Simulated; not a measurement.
TiNi$_{3}$ in space group P6_3/mmc (No. 194; Ti on 2c, Ti on 2a, Ni on 6g, Ni on 6h), PBEsol (plane waves, PAW), all energies at zero smearing, with the estimated change up to a 700 eV cutoff added, with one set of potentials and settings (totals compare only within such a set). Cell of 16 atoms (4 Ti, 12 Ni): -79563.559 eV.

```
element                             reference phase  E (eV/atom)
-------  ------------------------------------------  -----------
Ti                      P6/mmm, 3 atoms in the cell   -2473.9117
Ni       Fm-3m, 1 atoms in the cell, spin-polarised   -5804.9762
```

Formation energy per atom, worked out: (-79563.559 − 4×(-2473.9117) − 12×(-5804.9762))/16 = -0.512 eV/atom (-49 kJ per mol of atoms), at 0 K, without zero-point energy or fitted corrections.

Measured, for comparison: ΔH_f (eV/atom) -0.44 [room temperature; 298 K; as given in Amanda Wang, Ryan Kingsbury, Matthew McDermott et al., Scientific Reports (2021), doi:10.1038/s41598-021-94550-5] against -0.51. The calculation is for a static lattice.

The first step of the workflow began from a Materials Project structure, measured or hypothetical; the Crystallography Open Database files this formula in space group No. 194, but the cells were not matched. Its standing as an ambient phase is unchecked. The cell was relaxed with PBEsol under the symmetry of its start; whether a distortion lowers the energy is not shown. No spin polarisation was allowed. The references are the lowest solids computed at this level, not always the standard phases.

Potentials: the later of the program's two PAW sets.
